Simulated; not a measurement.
Sb2Pt:
```
Sb2Pt
1.0
    6.46196     0.00000     0.00000
    0.00000     6.46196     0.00000
    0.00000     0.00000     6.46196
Sb Pt
8 4
Direct
  0.37460   0.12540   0.87460
  0.62540   0.87460   0.12540
  0.12540   0.87460   0.37460
  0.87460   0.12540   0.62540
  0.87460   0.37460   0.12540
  0.12540   0.62540   0.87460
  0.62540   0.62540   0.62540
  0.37460   0.37460   0.37460
  0.00000   0.50000   0.50000
  0.50000   0.50000   0.00000
  0.50000   0.00000   0.50000
  0.00000   0.00000   0.00000
```

Relaxed with PBEsol. Special points in fractions of this cell's reciprocal vectors: Γ (0.000, 0.000, 0.000); X (0.000, 0.500, 0.000); M (0.500, 0.500, 0.000); R (0.500, 0.500, 0.500); X1 (0.500, 0.000, 0.000).

Task: List the band energies nearest the Fermi level at these points for PBEsol with spin–orbit coupling (plane waves, PAW).

Result: In eV from the Fermi level; about four levels below and three above (degenerate sets whole), none deeper than 8.9 eV; points with the same levels are listed once.

```csv
k,below,above
Γ,-0.05 -0.05 -0.05 -0.05,0.06 0.06 0.81 0.81
X,-0.69 -0.69 -0.69 -0.69,0.72 0.72 0.72 0.72
M,-0.76 -0.76 -0.76 -0.76,1.59 1.59 1.59 1.59
R,-0.10 -0.10 -0.10 -0.10 -0.10 -0.10,0.03 0.03 2.49 2.49
```

Space group Pa-3. Symmetry was held in the PBEsol relaxation. No spin polarisation was allowed. The measured gap is 0.11 eV (0 K or low temperature; as given in Y. Saeed, N. Singh, D. Parker et al., Journal of Applied Physics (2013), arXiv:1402.4256), which this level misses.

Potentials: the later of the program's two PAW sets.
